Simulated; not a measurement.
# SiH (quartet): correlated methods under varied settings at distance Si1–H2 = 5.117 Å

What do other methods and options give for SiH (quartet) at this geometry, and how long do they take?

Method: the settings change from run to run; program: unnamed code, Gaussian basis.

18 further runs of the same task are left out: 1 for a mislabelled method, 11 that didn't finish, 6 set aside as unsound or not needed.

**1. The system**

The geometry derives from a PBE0/def2-TZVP stationary point (not a proven minimum). One bond is set to the value named and the two fragments are kept rigid.

2 atoms, charge 0, spin multiplicity 4.

Atoms are counted from 1 here; the program's logs count them from 0.

No contacts short enough for the rule that draws bonds.

As a file:

```
atom   x (Å)   y (Å)   z (Å)
 Si1  0.0000  0.0000  0.0000
  H2  0.0000  0.0000  5.1170
```

**2. MP2 on ROHF/def2-SVPD**

File in.yaml:

```yaml
crystal:
  periodic: [false, false, false]
  atoms:
    - {symbol: Si, position_ang: [0.000000, 0.000000, 0.000000]}
    - {symbol: H, position_ang: [0.000000, 0.000000, 5.117000]}
basis:
  gaussian: {orbitals: def2-SVPD}
magnetization: {spin_polarized: false, initial_magnetization: 3}
correlation: {method: mp2, electrons: outside_noble_gas}
```

Command:

```bash
$ dft run in.yaml --threads 1 --pin off --events-out ev --progress --plain --max-ram 2393MiB
```

Standard output:

```text
Functional definition: HF
  name "HF"
  cite "Fock, Z. Phys. 61, 126 (1930) doi:10.1007/BF01340294"
  parent pbe
  exchange = exact_x
  correlation = 0
309 factors; integrals over basis functions are off by at most 6.8e-4 eV
mean field evaluation 1: about -7870.4572 eV, gradient 5.5e0 eV
mean field evaluation 2: about -7870.4573 eV, gradient 5.5e0 eV
mean field evaluation 4: about -7870.8806 eV, gradient 2.5e-1 eV
mean field evaluation 8: about -7870.8813 eV, gradient 1.0e-6 eV
mean field evaluation 16: about -7870.8801 eV, gradient 7.8e-7 eV
mean field evaluation 32: about -7870.8808 eV, gradient 1.2e-2 eV
mean field evaluation 64: about -7870.8801 eV, gradient 9.6e-5 eV
mean field -7870.88134512 eV, -289.2495543581 hartree, gradient 1.1e-6 eV, S^2 3.750000; 8 other end points of the search recorded, 0 dependent functions left out
mean field evaluation 96: about -7870.9910 eV, gradient 1.8e-2 eV
mean field evaluation 128: about -7870.9876 eV, gradient 4.3e-1 eV
mean field evaluation 160: about -7870.9901 eV, gradient 4.3e-3 eV
5 core orbitals not correlated: weight in the atoms' cores, before any rotation towards them, 1.000 or more for the frozen orbitals, at most 0.000 for the correlated occupied ones
reference -7870.88134512 eV, -289.2495543581 hartree; 4, 1 occupied and 23, 26 virtual orbitals, 309 factors
second order -1.31245986 eV of doubles, -0.06486150 eV of singles
Total energy: -7872.25866648 eV, -289.3001699846 hartree
```

Wall time 0.6 s (1 thread of Arm Neoverse V1, shared host).

**3. MRCISD+Q(3,4)/def2-mTZVP**

File in.yaml:

```yaml
crystal:
  periodic: [false, false, false]
  atoms:
    - {symbol: Si, position_ang: [0.000000, 0.000000, 0.000000]}
    - {symbol: H, position_ang: [0.000000, 0.000000, 5.117000]}
basis:
  gaussian: {orbitals: def2-mTZVP}
magnetization: {spin_polarized: false, initial_magnetization: 3}
correlation: {method: fic_mrcisd_q, electrons: valence, active_space: {window: {electrons: 3, orbitals: 4}}}
accuracy: high
scf: {lower_state_search: off}
```

Launched as before.

Standard output, cut to the lines that bear on the results:

```text
Functional definition: HF
  name "HF"
  cite "Fock, Z. Phys. 61, 126 (1930) doi:10.1007/BF01340294"
  parent pbe
[...]
333 factors; integrals over basis functions are off by at most 3.5e-9 eV
[...]
mean field -7873.51008169 eV, -289.3461586455 hartree, gradient 1.0e-8 eV, S^2 3.750000; 0 other end points of the search recorded, 0 dependent functions left out
reference -7873.51008169 eV, -289.3461586455 hartree; 9, 6 occupied and 16, 19 virtual orbitals, 333 factors
state -7873.51008169 eV, -289.3461586455 hartree
contracted CI cycle   1: correlation 0.00000000 eV, 0.0000000000 hartree, residual 7.71e0 eV
contracted CI cycle   2: correlation -1.46048157 eV, -0.0536717079 hartree, residual 1.37e0 eV
contracted CI cycle   3: correlation -1.52022437 eV, -0.0558672152 hartree, residual 5.05e-1 eV
contracted CI cycle   4: correlation -1.52651003 eV, -0.0560982091 hartree, residual 1.30e-1 eV
contracted CI cycle   5: correlation -1.52666615 eV, -0.0561039462 hartree, residual 2.77e-2 eV
contracted CI cycle   6: correlation -1.52667206 eV, -0.0561041633 hartree, residual 4.43e-3 eV
contracted CI cycle   7: correlation -1.52667244 eV, -0.0561041774 hartree, residual 1.91e-3 eV
contracted CI cycle   8: correlation -1.52667248 eV, -0.0561041789 hartree, residual 3.88e-4 eV
contracted CI cycle   9: correlation -1.52667248 eV, -0.0561041789 hartree, residual 7.47e-5 eV
contracted CI cycle  10: correlation -1.52667248 eV, -0.0561041789 hartree, residual 2.67e-5 eV
contracted CI cycle  11: correlation -1.52667248 eV, -0.0561041789 hartree, residual 7.92e-6 eV
state -7873.51008169 eV, -289.3461586455 hartree; corrected -7875.11240210 eV, -289.4050428342 hartree
WARN: 1 active orbitals are nearly empty or full. The corrections depend on them more than the energy does, and are more stable in an active space without them
Total energy: -7875.11240210 eV, -289.4050428342 hartree
Checks for a lower state left out: stability, starts, cluster_reference, orbital_swaps, neighbouring_geometries, increment
```

Wall time 0.45 s (1 thread of Arm Neoverse V1, shared host).

From the report: 2 determinants; active occupations 1.00, 1.00, 1.00, 0.00. The report marks this result as in doubt.

**4. MRCISD+Q(relaxed)(3,6)/6-31G***

File in.yaml:

```yaml
crystal:
  periodic: [false, false, false]
  atoms:
    - {symbol: Si, position_ang: [0.000000, 0.000000, 0.000000]}
    - {symbol: H, position_ang: [0.000000, 0.000000, 5.117000]}
basis:
  gaussian: {orbitals: "6-31G*"}
magnetization: {spin_polarized: false, initial_magnetization: 3}
correlation: {method: fic_mrcisd_q_relaxed, electrons: valence, active_space: {window: {electrons: 3, orbitals: 6}}}
scf: {lower_state_search: off}
```

Same command.

Standard output, cut to the lines that bear on the results:

```text
Functional definition: HF
  name "HF"
  cite "Fock, Z. Phys. 61, 126 (1930) doi:10.1007/BF01340294"
  parent pbe
[...]
198 factors; integrals over basis functions are off by at most 4.8e-5 eV
[...]
mean field -7872.99987221 eV, -289.3274087927 hartree, gradient 1.6e-6 eV, S^2 3.750000; 0 other end points of the search recorded, 0 dependent functions left out
reference -7872.99987221 eV, -289.3274087927 hartree; 9, 6 occupied and 12, 15 virtual orbitals, 198 factors
state -7873.07148528 eV, -289.3300405244 hartree
contracted CI cycle   1: correlation 0.00000000 eV, 0.0000000000 hartree, residual 7.20e0 eV
contracted CI cycle   2: correlation -1.47058411 eV, -0.0540429693 hartree, residual 1.46e0 eV
contracted CI cycle   3: correlation -1.53189410 eV, -0.0562960696 hartree, residual 4.34e-1 eV
contracted CI cycle   4: correlation -1.53749750 eV, -0.0565019910 hartree, residual 1.36e-1 eV
contracted CI cycle   5: correlation -1.53804772 eV, -0.0565222113 hartree, residual 2.85e-2 eV
contracted CI cycle   6: correlation -1.53806879 eV, -0.0565229855 hartree, residual 6.02e-3 eV
contracted CI cycle   7: correlation -1.53806982 eV, -0.0565230232 hartree, residual 1.36e-3 eV
contracted CI cycle   8: correlation -1.53806987 eV, -0.0565230252 hartree, residual 3.30e-4 eV
state -7873.07148528 eV, -289.3300405244 hartree; corrected -7874.69147292 eV, -289.3895739722 hartree
WARN: 1 active orbitals are nearly empty or full. The corrections depend on them more than the energy does, and are more stable in an active space without them
Total energy: -7874.69147292 eV, -289.3895739722 hartree
Checks for a lower state left out: stability, starts, cluster_reference, orbital_swaps, neighbouring_geometries, increment
```

Run time: 0.99 s. Hardware: 1 thread of Arm Neoverse V1, shared host.

From the report: 10 determinants; active occupations 1.00, 1.00, 1.00, 0.00, 0.00, 0.00. The report marks this result as in doubt.

**5. BCCD on UHF/cc-pVDZ**

File in.yaml:

```yaml
crystal:
  periodic: [false, false, false]
  atoms:
    - {symbol: Si, position_ang: [0.000000, 0.000000, 0.000000]}
    - {symbol: H, position_ang: [0.000000, 0.000000, 5.117000]}
basis:
  gaussian: {orbitals: cc-pVDZ}
magnetization: {spin_polarized: true, initial_magnetization: 3}
correlation: {method: bccd, electrons: valence}
```

The command is unchanged.

Standard output, cut to the lines that bear on the results:

```text
Functional definition: HF
  name "HF"
  cite "Fock, Z. Phys. 61, 126 (1930) doi:10.1007/BF01340294"
  parent pbe
[...]
228 factors; integrals over basis functions are off by at most 2.2e-4 eV
[...]
mean field -7873.59730205 eV, -289.3493639344 hartree, gradient 2.1e-6 eV, S^2 3.760951; 11 other end points of the search recorded, 0 dependent functions left out
determinant -7873.59730205 eV, -289.3493639344 hartree, with singles and doubles -7875.33908724 eV, -289.4133733596 hartree
determinant -7873.59662132 eV, -289.3493389182 hartree, with singles and doubles -7875.33846491 eV, -289.4133504894 hartree
determinant -7870.98262969 eV, -289.2532764973 hartree, with singles and doubles -7871.60940006 eV, -289.2763098838 hartree
determinant -7873.59730205 eV, -289.3493639344 hartree, with singles and doubles -7875.33946117 eV, -289.4133871013 hartree
determinant -7873.59662132 eV, -289.3493389182 hartree, with singles and doubles -7875.33883918 eV, -289.4133642433 hartree
5 core orbitals not correlated: weight in the atoms' cores, before any rotation towards them, 1.000 or more for the frozen orbitals, at most 0.000 for the correlated occupied ones
reference -7873.59730205 eV, -289.3493639344 hartree; 4, 1 occupied and 14, 17 virtual orbitals, 228 factors
second order -1.22301478 eV of doubles, -0.00000000 eV of singles
cycle   1  -1.74103751 eV  change    1.1e-3 eV  update   1.1e-3
[...]
cycle   5  -1.74022648 eV  change    2.2e-6 eV  update   1.8e-6
Total energy: -7875.33752853 eV, -289.4133160781 hartree
```

Wall time 0.63 s (1 thread of Arm Neoverse V1, shared host).

From the report: ⟨S²⟩ of the determinant 3.761 (pure quartet: 3.75); correlation -1.7402 eV; largest double amplitude 0.11.

**6. MRCISD+Q(relaxed)(5,6)/6-31++G****

File in.yaml:

```yaml
crystal:
  periodic: [false, false, false]
  atoms:
    - {symbol: Si, position_ang: [0.000000, 0.000000, 0.000000]}
    - {symbol: H, position_ang: [0.000000, 0.000000, 5.117000]}
basis:
  gaussian: {orbitals: "6-31++G**"}
magnetization: {spin_polarized: false, initial_magnetization: 3}
correlation: {method: fic_mrcisd_q_relaxed, electrons: outside_noble_gas, active_space: {window: {electrons: 5, orbitals: 6}}}
scf: {lower_state_search: off}
```

Same command.

Standard output, cut to the lines that bear on the results:

```text
Functional definition: HF
  name "HF"
  cite "Fock, Z. Phys. 61, 126 (1930) doi:10.1007/BF01340294"
  parent pbe
[...]
244 factors; integrals over basis functions are off by at most 1.1e-3 eV
[...]
mean field -7873.02549230 eV, -289.3283503138 hartree, gradient 1.3e-6 eV, S^2 3.750000; 0 other end points of the search recorded, 0 dependent functions left out
reference -7873.02549230 eV, -289.3283503138 hartree; 9, 6 occupied and 20, 23 virtual orbitals, 244 factors
state -7873.60327061 eV, -289.3495832749 hartree
contracted CI cycle   1: correlation 0.00000000 eV, 0.0000000000 hartree, residual 6.24e0 eV
contracted CI cycle   2: correlation -1.01800940 eV, -0.0374111556 hartree, residual 1.34e0 eV
contracted CI cycle   3: correlation -1.05908771 eV, -0.0389207556 hartree, residual 3.49e-1 eV
contracted CI cycle   4: correlation -1.06217745 eV, -0.0390343012 hartree, residual 1.08e-1 eV
contracted CI cycle   5: correlation -1.06255030 eV, -0.0390480035 hartree, residual 3.58e-2 eV
contracted CI cycle   6: correlation -1.06259028 eV, -0.0390494726 hartree, residual 1.06e-2 eV
contracted CI cycle   7: correlation -1.06259362 eV, -0.0390495954 hartree, residual 2.46e-3 eV
contracted CI cycle   8: correlation -1.06259378 eV, -0.0390496010 hartree, residual 7.03e-4 eV
state -7873.60327061 eV, -289.3495832749 hartree; corrected -7874.69959969 eV, -289.3898726255 hartree
Total energy: -7874.69959969 eV, -289.3898726255 hartree
Checks for a lower state left out: stability, starts, cluster_reference, orbital_swaps, neighbouring_geometries, increment
```

It took 1.6 s on 1 thread of Arm Neoverse V1, shared host.

From the report: 44 determinants; active occupations 1.95, 1.00, 1.00, 1.00, 0.04, 0.01.

**7. MRCISD+Q(3,6)/def2-mTZVP**

File in.yaml:

```yaml
crystal:
  periodic: [false, false, false]
  atoms:
    - {symbol: Si, position_ang: [0.000000, 0.000000, 0.000000]}
    - {symbol: H, position_ang: [0.000000, 0.000000, 5.117000]}
basis:
  gaussian: {orbitals: def2-mTZVP}
magnetization: {spin_polarized: false, initial_magnetization: 3}
correlation: {method: fic_mrcisd_q, electrons: valence, active_space: {window: {electrons: 3, orbitals: 6}}}
```

The command is unchanged.

Standard output, cut to the lines that bear on the results:

```text
Functional definition: HF
  name "HF"
  cite "Fock, Z. Phys. 61, 126 (1930) doi:10.1007/BF01340294"
  parent pbe
[...]
219 factors; integrals over basis functions are off by at most 8.5e-5 eV
[...]
mean field -7873.51007449 eV, -289.3461583806 hartree, gradient 2.1e-6 eV, S^2 3.750000; 9 other end points of the search recorded, 0 dependent functions left out
reference -7873.51007449 eV, -289.3461583806 hartree; 9, 6 occupied and 16, 19 virtual orbitals, 219 factors
state -7873.56860545 eV, -289.3483093539 hartree
contracted CI cycle   1: correlation 0.00000000 eV, 0.0000000000 hartree, residual 7.48e0 eV
contracted CI cycle   2: correlation -1.40370453 eV, -0.0515851899 hartree, residual 1.65e0 eV
contracted CI cycle   3: correlation -1.46945977 eV, -0.0540016506 hartree, residual 4.44e-1 eV
contracted CI cycle   4: correlation -1.47385252 eV, -0.0541630812 hartree, residual 1.11e-1 eV
contracted CI cycle   5: correlation -1.47406433 eV, -0.0541708648 hartree, residual 2.00e-2 eV
[...]
contracted CI cycle   3: correlation -1.46702271 eV, -0.0539120902 hartree, residual 5.22e-1 eV
contracted CI cycle   4: correlation -1.47434478 eV, -0.0541811715 hartree, residual 1.35e-1 eV
contracted CI cycle   5: correlation -1.47461515 eV, -0.0541911074 hartree, residual 2.16e-2 eV
contracted CI cycle   6: correlation -1.47462452 eV, -0.0541914516 hartree, residual 5.15e-3 eV
contracted CI cycle   7: correlation -1.47462507 eV, -0.0541914718 hartree, residual 1.64e-3 eV
contracted CI cycle   8: correlation -1.47462513 eV, -0.0541914739 hartree, residual 4.12e-4 eV
state -7873.56860485 eV, -289.3483093319 hartree; corrected -7875.11562968 eV, -289.4051614456 hartree
state -7873.56860485 eV, -289.3483093319 hartree; corrected -7875.11562968 eV, -289.4051614456 hartree
WARN: 1 active orbitals are nearly empty or full. The corrections depend on them more than the energy does, and are more stable in an active space without them
WARN: the results are in doubt because another end's mean lies 0.000 eV lower, and its corrected mean 0.001 eV higher
Total energy: -7875.11562968 eV, -289.4051614456 hartree
In doubt: another end's mean lies 0.000 eV lower, and its corrected mean 0.001 eV higher
```

Wall time 2.2 s (1 thread of Arm Neoverse V1, shared host).

From the report: 6 determinants; active occupations 1.00, 1.00, 1.00, 0.00, 0.00, 0.00. The program marks this result as in doubt; its last lines say why.

**8. CASSCF(5,4)/6-31++G****

File in.yaml:

```yaml
crystal:
  periodic: [false, false, false]
  atoms:
    - {symbol: Si, position_ang: [0.000000, 0.000000, 0.000000]}
    - {symbol: H, position_ang: [0.000000, 0.000000, 5.117000]}
basis:
  gaussian: {orbitals: "6-31++G**"}
magnetization: {spin_polarized: false, initial_magnetization: 3}
correlation: {active_space: {window: {electrons: 5, orbitals: 4}}}
output: {forces: true}
```

Same command.

Standard output, cut to the lines that bear on the results:

```text
Functional definition: HF
  name "HF"
  cite "Fock, Z. Phys. 61, 126 (1930) doi:10.1007/BF01340294"
  parent pbe
[...]
244 factors; integrals over basis functions are off by at most 1.1e-3 eV
[...]
mean field -7873.02549230 eV, -289.3283503138 hartree, gradient 1.3e-6 eV, S^2 3.750000; 7 other end points of the search recorded, 0 dependent functions left out
reference -7873.02549230 eV, -289.3283503138 hartree; 9, 6 occupied and 20, 23 virtual orbitals, 244 factors
state -7873.02549230 eV, -289.3283503138 hartree
[...]
Total energy: -7873.02549230 eV, -289.3283503138 hartree
Atom 0 at     0.000000     0.000000     0.000000 Å, force     0.000000    -0.000000     0.000208 eV/Å
Atom 1 at     0.000000     0.000000     5.117000 Å, force    -0.000000     0.000000    -0.000208 eV/Å
Dipole moment:     0.000000    -0.000000     0.000549 e Å
```

It took 0.66 s on 1 thread of Arm Neoverse V1, shared host.

From the report: 4 determinants; active occupations 2.00, 1.00, 1.00, 1.00. With so small a space the active step adds no correlation: the energy is the mean field's.

**9. CCSD on UHF/aug-cc-pVDZ**

File in.yaml:

```yaml
crystal:
  periodic: [false, false, false]
  atoms:
    - {symbol: Si, position_ang: [0.000000, 0.000000, 0.000000]}
    - {symbol: H, position_ang: [0.000000, 0.000000, 5.117000]}
basis:
  gaussian: {orbitals: aug-cc-pVDZ}
magnetization: {spin_polarized: true, initial_magnetization: 3}
hamiltonian: {pseudopotentials: {relativity: scalar}}
correlation: {method: ccsd, electrons: outside_noble_gas, diis_vectors: 2}
scf: {omitted_lower_state_checks: [cluster_reference]}
```

Launched as before.

Standard output, cut to the lines that bear on the results:

```text
Functional definition: HF
  name "HF"
  cite "Fock, Z. Phys. 61, 126 (1930) doi:10.1007/BF01340294"
  parent pbe
[...]
363 factors; integrals over basis functions are off by at most 6.0e-4 eV
[...]
mean field -7888.40055964 eV, -289.8933736169 hartree, gradient 1.5e-6 eV, S^2 3.763507; 12 other end points of the search recorded, 0 dependent functions left out
5 core orbitals not correlated: weight in the atoms' cores, before any rotation towards them, 1.000 or more for the frozen orbitals, at most 0.000 for the correlated occupied ones
reference -7888.40055964 eV, -289.8933736169 hartree; 4, 1 occupied and 27, 30 virtual orbitals, 363 factors
second order -1.26741849 eV of doubles, -0.00000000 eV of singles
cycle   1  -1.62691668 eV  change   -3.6e-1 eV  update   5.8e-2
[...]
cycle  10  -1.79826243 eV  change   -2.3e-6 eV  update   1.4e-6
Total energy: -7890.19882207 eV, -289.9594585423 hartree
Relativity: scalar
Checks for a lower state left out: cluster_reference
```

It took 0.75 s on 1 thread of Arm Neoverse V1, shared host.

From the report: ⟨S²⟩ of the determinant 3.764 (pure quartet: 3.75); correlation -1.7983 eV; T1 0.009; largest double amplitude 0.07.

**10. BCCD on ROHF/def2-mTZVP**

File in.yaml:

```yaml
crystal:
  periodic: [false, false, false]
  atoms:
    - {symbol: Si, position_ang: [0.000000, 0.000000, 0.000000]}
    - {symbol: H, position_ang: [0.000000, 0.000000, 5.117000]}
basis:
  gaussian: {orbitals: def2-mTZVP}
magnetization: {spin_polarized: false, initial_magnetization: 3}
correlation: {method: bccd, electrons: all}
```

Launched as before.

Standard output, cut to the lines that bear on the results:

```text
Functional definition: HF
  name "HF"
  cite "Fock, Z. Phys. 61, 126 (1930) doi:10.1007/BF01340294"
  parent pbe
[...]
219 factors; integrals over basis functions are off by at most 8.5e-5 eV
[...]
mean field -7873.51007449 eV, -289.3461583806 hartree, gradient 2.1e-6 eV, S^2 3.750000; 10 other end points of the search recorded, 0 dependent functions left out
[...]
determinant -7873.51007449 eV, -289.3461583806 hartree, with singles and doubles -7875.98897759 eV, -289.4372563892 hartree
determinant -7873.50903447 eV, -289.3461201606 hartree, with singles and doubles -7875.98793946 eV, -289.4372182387 hartree
determinant -7873.51007449 eV, -289.3461583806 hartree, with singles and doubles -7875.98894973 eV, -289.4372553657 hartree
determinant -7873.50903447 eV, -289.3461201606 hartree, with singles and doubles -7875.98791159 eV, -289.4372172147 hartree
reference -7873.51007449 eV, -289.3461583806 hartree; 9, 6 occupied and 16, 19 virtual orbitals, 219 factors
second order -2.02050676 eV of doubles, -0.04091179 eV of singles
cycle   1  -2.47924760 eV  change   -3.7e-4 eV  update   1.6e-3
[...]
cycle   5  -2.47807616 eV  change    3.1e-6 eV  update   3.2e-6
Total energy: -7875.98815065 eV, -289.4372259998 hartree
```

Run time: 0.84 s. Hardware: 1 thread of Arm Neoverse V1, shared host.

From the report: correlation -2.4781 eV; largest double amplitude 0.09.

**11. All runs side by side**

 † marks a result that the program doubts.

```
                                   level         correlated  functions  energy (eV)    time
                   MP2 on ROHF/def2-SVPD  outside noble gas         32   -7872.2587   0.6 s
              MRCISD+Q(3,4)/def2-mTZVP †            valence         25   -7875.1124  0.45 s
         MRCISD+Q(relaxed)(3,6)/6-31G* †            valence         21   -7874.6915  0.99 s
                     BCCD on UHF/cc-pVDZ            valence         23   -7875.3375  0.63 s
        MRCISD+Q(relaxed)(5,6)/6-31++G**  outside noble gas         29   -7874.6996   1.6 s
              MRCISD+Q(3,6)/def2-mTZVP †            valence         25   -7875.1156   2.2 s
                   CASSCF(5,4)/6-31++G**                            29   -7873.0255  0.66 s
CCSD on UHF/aug-cc-pVDZ (relativity set)  outside noble gas         36   -7890.1988  0.75 s
                 BCCD on ROHF/def2-mTZVP                all         25   -7875.9882  0.84 s
```

**12. Summary of results**

| quantity | value |
| --- | --- |
| runs | 9 |
| quickest | MRCISD+Q(3,4)/def2-mTZVP †, 0.45 s |
| slowest | MRCISD+Q(3,6)/def2-mTZVP †, 2.2 s |

What this shows: Total energies in different bases, with other cores or another treatment of relativity can't be set against each other. MRCISD+Q(3,6)/def2-mTZVP † took 5 times as long as MRCISD+Q(3,4)/def2-mTZVP †; the jobs differ in more than the method.
